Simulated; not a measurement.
**CHN (singlet): one geometry, many settings at scale of all distances = 2.444**

What do other methods and options give for CHN (singlet) at this geometry, and how long do they take?

The runs use an electronic-structure code, Gaussian basis; the settings change from run to run.

11 further runs of the same task are left out: 1 for a known fault of the program, 7 that didn't finish, 3 set aside as unsound or not needed.

## Step 1: The system

The geometry derives from a PBE0/def2-TZVP stationary point (not a proven minimum). All distances are scaled together.

3 atoms, charge 0, spin multiplicity 1.

Atoms are counted from 1 here; the program's logs count them from 0.

No contacts short enough for the rule that draws bonds.

As a file:

```csv
atom,x (Å),y (Å),z (Å)
N1,0.0000,0.0000,2.7372
C2,0.0000,0.0000,-0.0626
H3,0.0000,0.0000,-2.6746
```

## Step 2: NEVPT2(6,4)/6-31G*

in.yaml reads:

```yaml
crystal:
  periodic: [false, false, false]
  atoms:
    - {symbol: N, position_ang: [0.000000, 0.000000, 2.737229]}
    - {symbol: C, position_ang: [0.000000, 0.000000, -0.062632]}
    - {symbol: H, position_ang: [0.000000, 0.000000, -2.674596]}
basis:
  gaussian: {orbitals: "6-31G*"}
correlation: {method: sc_nevpt2, electrons: valence, active_space: {window: {electrons: 6, orbitals: 4}, states: [{multiplicity: 1, weights: [1, 1]}], root: 0}}
```

On the command line:

```bash
> dft run in.yaml --threads 1 --pin off --events-out ev --progress --plain --max-ram 2393MiB
```

The program printed, cut to the lines that bear on the results:

```text
Functional definition: HF
  name "HF"
  cite "Fock, Z. Phys. 61, 126 (1930) doi:10.1007/BF01340294"
  parent pbe
[...]
513 factors; integrals over basis functions are off by at most 1.1e-7 eV
[...]
mean field -2506.73257957 eV, -92.1207231750 hartree, gradient 2.9e-6 eV, S^2 0.000000; 25 other end points of the search recorded, 0 dependent functions left out; unrestricted orbitals would lower it
reference -2506.73257957 eV, -92.1207231750 hartree; 7, 7 occupied and 25, 25 virtual orbitals, 513 factors
state -2512.60936492 eV, -92.3366910529 hartree
state -2512.60936492 eV, -92.3366910529 hartree
state -2512.60936492 eV, -92.3366910529 hartree; corrected -2516.73705905 eV, -92.4883810144 hartree
state -2512.60936492 eV, -92.3366910529 hartree; corrected -2516.73705905 eV, -92.4883810144 hartree
state -2511.68639698 eV, -92.3027726069 hartree
state -2511.64611137 eV, -92.3012921380 hartree
state -2511.68639698 eV, -92.3027726069 hartree; corrected -2517.06741742 eV, -92.5005214606 hartree
state -2511.64611137 eV, -92.3012921380 hartree; corrected -2517.02590361 eV, -92.4989958561 hartree
state -2511.68639698 eV, -92.3027726069 hartree; corrected -2517.06741742 eV, -92.5005214606 hartree
state -2511.64611137 eV, -92.3012921380 hartree; corrected -2517.02590361 eV, -92.4989958561 hartree
the orbitals are reached from a further start. From the first start the search ends at -2512.60936492 eV, -92.3366910529 hartree
WARN: 1 active orbitals are nearly empty or full. The corrections depend on them more than the energy does, and are more stable in an active space without them
WARN: the results are in doubt because another end's mean lies 0.943 eV lower, and its corrected mean 0.310 eV higher
Total energy: -2517.06741742 eV, -92.5005214606 hartree
In doubt: another end's mean lies 0.943 eV lower, and its corrected mean 0.310 eV higher
```

Wall time 4.2 s (1 thread of Arm Neoverse V1, shared host).

From the report: 10 determinants; active occupations (of the averaged states) 2.00, 1.51, 1.50, 0.99. The program marks this result as in doubt; its last lines say why.

## Step 3: CCSDT/cc-pVDZ

in.yaml reads:

```yaml
crystal:
  periodic: [false, false, false]
  atoms:
    - {symbol: N, position_ang: [0.000000, 0.000000, 2.737229]}
    - {symbol: C, position_ang: [0.000000, 0.000000, -0.062632]}
    - {symbol: H, position_ang: [0.000000, 0.000000, -2.674596]}
basis:
  gaussian: {orbitals: cc-pVDZ}
magnetization: {spin_polarized: true, initial_magnetization: 0}
hamiltonian: {xc: {name: PBE0}}
correlation: {method: ccsdt, electrons: valence}
```

The command is unchanged.

The program printed, cut to the lines that bear on the results:

```text
Functional definition: PBE0
  name "PBE0"
  cite "Adamo & Barone, J. Chem. Phys. 110, 6158 (1999) doi:10.1063/1.478522"
  cite "Perdew, Burke & Ernzerhof, Phys. Rev. Lett. 77, 3865 (1996) doi:10.1103/PhysRevLett.77.3865"
  parent pbe
[...]
547 factors; integrals over basis functions are off by at most 2.5e-7 eV
[...]
mean field -2526.20672340 eV, -92.8363847605 hartree, gradient 1.2e-6 eV, S^2 2.986583; 6 other end points of the search recorded, 0 dependent functions left out
2 core orbitals not correlated: weight in the atoms' cores, before any rotation towards them, 1.000 or more for the frozen orbitals, at most 0.000 for the correlated occupied ones
reference -2518.92038760 eV, -92.5686168586 hartree; 5, 5 occupied and 26, 26 virtual orbitals, 547 factors
second order -3.48346937 eV of doubles, -0.13256197 eV of singles
cycle   1  -4.30984036 eV  change   -6.9e-1 eV  update   5.7e-2
[...]
cycle 120  -4.65930679 eV  change   -1.3e-7 eV  update   1.2e-6
Total energy: -2523.57969439 eV, -92.7398432251 hartree
```

Wall time 21 s (1 thread of Arm Neoverse V1, shared host).

From the report: ⟨S²⟩ of the determinant 2.987 (pure singlet: 0.00); correlation -4.6593 eV; T1 0.022; largest double amplitude 0.07. The determinant is far from a pure spin state, so its energy mixes those of several spin states (harmless only where they are near-degenerate, as at dissociation). The orbitals are Kohn-Sham ones, so correlation energy and T1 don't compare with those on Hartree-Fock orbitals.

## Step 4: MRCISD+Q(2,4)/6-31G

in.yaml reads:

```yaml
crystal:
  periodic: [false, false, false]
  atoms:
    - {symbol: N, position_ang: [0.000000, 0.000000, 2.737229]}
    - {symbol: C, position_ang: [0.000000, 0.000000, -0.062632]}
    - {symbol: H, position_ang: [0.000000, 0.000000, -2.674596]}
basis:
  gaussian: {orbitals: 6-31G, fitting: {mean_field: def2-universal-jkfit}}
correlation: {method: fic_mrcisd_q, electrons: outside_noble_gas, active_space: {window: {electrons: 2, orbitals: 4}}}
```

Launched as before.

The program printed:

```text
Functional definition: HF
  name "HF"
  cite "Fock, Z. Phys. 61, 126 (1930) doi:10.1007/BF01340294"
  parent pbe
  exchange = exact_x
  correlation = 0
170 factors; integrals over basis functions are off by at most 1.7e-1 eV
mean field evaluation 1: about -2465.0341 eV, gradient 9.1e1 eV
mean field evaluation 2: about -2220.6338 eV, gradient 1.5e2 eV
mean field evaluation 4: about -2499.5378 eV, gradient 3.5e1 eV
mean field evaluation 8: about -2505.2872 eV, gradient 3.4e0 eV
mean field evaluation 16: about -2506.0089 eV, gradient 3.1e0 eV
mean field evaluation 32: about -2506.5456 eV, gradient 2.1e-6 eV
mean field evaluation 64: about -2505.9334 eV, gradient 6.3e0 eV
mean field evaluation 96: about -2505.9093 eV, gradient 8.1e0 eV
mean field evaluation 128: about -2506.1114 eV, gradient 4.8e-1 eV
mean field evaluation 160: about -2502.9783 eV, gradient 2.7e1 eV
mean field evaluation 192: about -2504.8604 eV, gradient 1.7e0 eV
mean field evaluation 224: about -2506.5447 eV, gradient 2.5e-1 eV
mean field evaluation 256: about -2499.0506 eV, gradient 1.6e1 eV
mean field evaluation 288: about -2465.0341 eV, gradient 9.1e1 eV
mean field evaluation 320: about -2506.2060 eV, gradient 6.5e-1 eV
mean field -2506.67520575 eV, -92.1186147257 hartree, gradient 8.2e-6 eV, S^2 0.000000; 25 other end points of the search recorded, 0 dependent functions left out; unrestricted orbitals would lower it
[... 1 line left out ...]
state -2512.59899443 eV, -92.3363099447 hartree
contracted CI cycle   1: correlation 0.00000000 eV, 0.0000000000 hartree, residual 1.24e1 eV
contracted CI cycle   2: correlation -2.84947268 eV, -0.1047161897 hartree, residual 3.58e0 eV
contracted CI cycle   3: correlation -3.13807062 eV, -0.1153219681 hartree, residual 1.53e0 eV
contracted CI cycle   4: correlation -3.19225426 eV, -0.1173131803 hartree, residual 7.48e-1 eV
contracted CI cycle   5: correlation -3.21635322 eV, -0.1181988006 hartree, residual 7.38e-1 eV
contracted CI cycle   6: correlation -3.25640473 eV, -0.1196706664 hartree, residual 1.27e0 eV
contracted CI cycle   7: correlation -3.41111408 eV, -0.1253561304 hartree, residual 2.60e0 eV
contracted CI cycle   8: correlation -3.01418367 eV, -0.1107692066 hartree, residual 2.22e0 eV
contracted CI cycle   9: correlation -3.11346546 eV, -0.1144177453 hartree, residual 1.17e0 eV
contracted CI cycle  10: correlation -3.16548123 eV, -0.1163292897 hartree, residual 9.31e-1 eV
contracted CI cycle  11: correlation -3.19479137 eV, -0.1174064174 hartree, residual 8.36e-1 eV
contracted CI cycle  12: correlation -3.22125110 eV, -0.1183787946 hartree, residual 7.08e-1 eV
contracted CI cycle  13: correlation -3.24538025 eV, -0.1192655245 hartree, residual 7.50e-1 eV
contracted CI cycle  14: correlation -3.28791948 eV, -0.1208288124 hartree, residual 1.41e0 eV
contracted CI cycle  15: correlation -3.09891060 eV, -0.1138828642 hartree, residual 2.05e0 eV
contracted CI cycle  16: correlation -3.16543511 eV, -0.1163275946 hartree, residual 7.77e-1 eV
contracted CI cycle  17: correlation -3.18591382 eV, -0.1170801735 hartree, residual 6.20e-1 eV
contracted CI cycle  18: correlation -3.19944379 eV, -0.1175773907 hartree, residual 4.58e-1 eV
contracted CI cycle  19: correlation -3.20723849 eV, -0.1178638406 hartree, residual 3.55e-1 eV
contracted CI cycle  20: correlation -3.21261384 eV, -0.1180613810 hartree, residual 3.31e-1 eV
contracted CI cycle  21: correlation -3.21887325 eV, -0.1182914101 hartree, residual 4.97e-1 eV
contracted CI cycle  22: correlation -3.25664072 eV, -0.1196793389 hartree, residual 1.65e0 eV
contracted CI cycle  23: correlation -3.18521999 eV, -0.1170546757 hartree, residual 7.40e-1 eV
contracted CI cycle  24: correlation -3.19575559 eV, -0.1174418518 hartree, residual 3.28e-1 eV
contracted CI cycle  25: correlation -3.19866406 eV, -0.1175487362 hartree, residual 2.09e-1 eV
contracted CI cycle  26: correlation -3.20003741 eV, -0.1175992057 hartree, residual 1.53e-1 eV
[... 369 lines left out ...]
contracted CI cycle 258: correlation -3.12207116 eV, -0.1147339988 hartree, residual 6.04e-3 eV
contracted CI cycle 259: correlation -3.12207364 eV, -0.1147340901 hartree, residual 8.06e-3 eV
contracted CI cycle 260: correlation -3.12208063 eV, -0.1147343470 hartree, residual 1.69e-2 eV
contracted CI cycle 261: correlation -3.12200477 eV, -0.1147315593 hartree, residual 8.41e-2 eV
contracted CI cycle 262: correlation -3.12205922 eV, -0.1147335602 hartree, residual 1.32e-2 eV
contracted CI cycle 263: correlation -3.12206459 eV, -0.1147337575 hartree, residual 7.33e-3 eV
contracted CI cycle 264: correlation -3.12206683 eV, -0.1147338398 hartree, residual 5.14e-3 eV
contracted CI cycle 265: correlation -3.12206796 eV, -0.1147338813 hartree, residual 4.43e-3 eV
contracted CI cycle 266: correlation -3.12206899 eV, -0.1147339193 hartree, residual 4.34e-3 eV
contracted CI cycle 267: correlation -3.12207012 eV, -0.1147339606 hartree, residual 5.77e-3 eV
contracted CI cycle 268: correlation -3.12207518 eV, -0.1147341465 hartree, residual 1.49e-2 eV
contracted CI cycle 269: correlation -3.12205082 eV, -0.1147332514 hartree, residual 3.10e-2 eV
contracted CI cycle 270: correlation -3.12206393 eV, -0.1147337333 hartree, residual 7.64e-3 eV
contracted CI cycle 271: correlation -3.12206580 eV, -0.1147338019 hartree, residual 4.40e-3 eV
contracted CI cycle 272: correlation -3.12206667 eV, -0.1147338338 hartree, residual 3.74e-3 eV
contracted CI cycle 273: correlation -3.12206734 eV, -0.1147338584 hartree, residual 3.29e-3 eV
contracted CI cycle 274: correlation -3.12206782 eV, -0.1147338763 hartree, residual 3.07e-3 eV
contracted CI cycle 275: correlation -3.12206847 eV, -0.1147339000 hartree, residual 4.19e-3 eV
contracted CI cycle 276: correlation -3.12207091 eV, -0.1147339896 hartree, residual 1.09e-2 eV
contracted CI cycle 277: correlation -3.12206013 eV, -0.1147335936 hartree, residual 1.84e-2 eV
contracted CI cycle 278: correlation -3.12206545 eV, -0.1147337892 hartree, residual 5.32e-3 eV
contracted CI cycle 279: correlation -3.12206632 eV, -0.1147338209 hartree, residual 2.97e-3 eV
contracted CI cycle 280: correlation -3.12206667 eV, -0.1147338340 hartree, residual 2.36e-3 eV
contracted CI cycle 281: correlation -3.12206696 eV, -0.1147338444 hartree, residual 2.20e-3 eV
contracted CI cycle 282: correlation -3.12206719 eV, -0.1147338531 hartree, residual 2.18e-3 eV
contracted CI cycle 283: correlation -3.12206757 eV, -0.1147338670 hartree, residual 3.14e-3 eV
contracted CI cycle 284: correlation -3.12206911 eV, -0.1147339237 hartree, residual 9.35e-3 eV
contracted CI cycle 285: correlation -3.12206460 eV, -0.1147337578 hartree, residual 9.17e-3 eV
contracted CI cycle 286: correlation -3.12206611 eV, -0.1147338132 hartree, residual 3.09e-3 eV
contracted CI cycle 287: correlation -3.12206643 eV, -0.1147338252 hartree, residual 2.03e-3 eV
contracted CI cycle 288: correlation -3.12206664 eV, -0.1147338327 hartree, residual 1.74e-3 eV
contracted CI cycle 289: correlation -3.12206678 eV, -0.1147338378 hartree, residual 1.52e-3 eV
contracted CI cycle 290: correlation -3.12206690 eV, -0.1147338423 hartree, residual 1.54e-3 eV
contracted CI cycle 291: correlation -3.12206707 eV, -0.1147338486 hartree, residual 2.22e-3 eV
contracted CI cycle 292: correlation -3.12206798 eV, -0.1147338820 hartree, residual 7.86e-3 eV
contracted CI cycle 293: correlation -3.12206588 eV, -0.1147338048 hartree, residual 5.13e-3 eV
contracted CI cycle 294: correlation -3.12206639 eV, -0.1147338236 hartree, residual 1.99e-3 eV
contracted CI cycle 295: correlation -3.12206653 eV, -0.1147338289 hartree, residual 1.34e-3 eV
contracted CI cycle 296: correlation -3.12206661 eV, -0.1147338317 hartree, residual 1.12e-3 eV
contracted CI cycle 297: correlation -3.12206667 eV, -0.1147338340 hartree, residual 1.04e-3 eV
contracted CI cycle 298: correlation -3.12206673 eV, -0.1147338362 hartree, residual 1.20e-3 eV
contracted CI cycle 299: correlation -3.12206685 eV, -0.1147338404 hartree, residual 1.83e-3 eV
contracted CI cycle 300: correlation -3.12206762 eV, -0.1147338688 hartree, residual 8.06e-3 eV
state -2512.50109141 eV, -92.3327120749 hartree; corrected -2516.03118641 eV, -92.4624406732 hartree
state -2511.67201266 eV, -92.3022439928 hartree; corrected -2518.51204549 eV, -92.5536105630 hartree
the orbitals are reached from a further start. From the first start the search ends at -2512.59899443 eV, -92.3363099447 hartree
WARN: 2 active orbitals are nearly empty or full. The corrections depend on them more than the energy does, and are more stable in an active space without them
WARN: the results are in doubt because another end's mean lies 0.927 eV lower, and its corrected mean 2.311 eV higher
Total energy: -2518.51204549 eV, -92.5536105630 hartree
In doubt: another end's mean lies 0.927 eV lower, and its corrected mean 2.311 eV higher
```

It took 7.5 s on 1 thread of Arm Neoverse V1, shared host.

From the report: 16 determinants; active occupations 1.08, 0.92, 0.00, 0.00. The program marks this result as in doubt; its last lines say why.

## Step 5: The runs in one table

Where basis and cores are those of an earlier FCI/6-31G run (-2520.6968 eV), and the state is the same kind, the miss against it is given. † marks a result that the program doubts.

```
                                           level         correlated  functions  energy (eV)  from FCI (meV)   time
NEVPT2(6,4)/6-31G* (lowest root of an average) †            valence         32   -2517.0674                  4.2 s
                CCSDT/cc-pVDZ (on PBE0 orbitals)            valence         33   -2523.5797                   21 s
                           MRCISD+Q(2,4)/6-31G †  outside noble gas         20   -2518.5120          2184.8  7.5 s
```

## Step 6: Results

| quantity | value |
| --- | --- |
| runs | 3 |
| quickest | NEVPT2(6,4)/6-31G* (lowest root of an average) †, 4.2 s |
| slowest | CCSDT/cc-pVDZ (on PBE0 orbitals), 21 s |

Total energies in different bases, with other cores or another treatment of relativity can't be set against each other. CCSDT/cc-pVDZ (on PBE0 orbitals) took 5 times as long as NEVPT2(6,4)/6-31G* (lowest root of an average) †; the jobs differ in more than the method.
